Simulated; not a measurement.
With plane-wave PAW PBE, MgS in the rock salt structure (Fm-3m) relaxes to a = 5.230 Å. Mg has 6 nearest neighbours from 2.61 Å (octahedral); S has 6 nearest neighbours from 2.61 Å (octahedral). Against the elements it lies at -1.44 eV/atom, with no fitted shifts.

The Kohn–Sham gap is 2.76 eV (indirect). The valence maximum lies at Γ and the conduction minimum at X (3 equivalent valleys). HSE06 on the same cell gives 3.77 eV. Electrons at the band edge weigh 0.29, 0.29, 0.52 mₑ (principal values).

The bulk modulus is 73.9 GPa. The relaxed-ion elastic constants in GPa are C11 = 139, C12 = 41.6, C44 = 54.0. The elastic constants imply a Debye temperature near 560 K. Perturbation theory gives ε∞ = 5.41. Letting the ions move raises it to ε0 = 16.4. Born charges are Mg +2.35, S -2.35 e. The phonon dispersion is stable (no imaginary branch). Without the LO–TO term the highest mode at Γ lies at 224 cm⁻¹. Bader charges are Mg +1.67, S -1.67 e.

Measured, for comparison: a (Å) 5.188 [static lattice; 0 K; as given in Tamar Goldzak, Xiao Wang, Hong-Zhou Ye et al., The Journal of Chemical Physics (2022), arXiv:2208.04865] against 5.230; B₀ (GPa) 81.0 [static lattice; 0 K; as given in Tamar Goldzak, Xiao Wang, Hong-Zhou Ye et al., The Journal of Chemical Physics (2022), arXiv:2208.04865] against 73.9; ω_TO (cm⁻¹) 240 [temperature not stated; as given in Artem Chmeruk, Maribel Núñez-Valdez, Applied Physics A (2023), arXiv:2212.11645] against 224. The calculation is for a static lattice.

The cell was relaxed with PBE under the symmetry of its start. The references are the lowest solids computed at this level, not always the standard phases.

Potentials: the later of the program's two PAW sets.
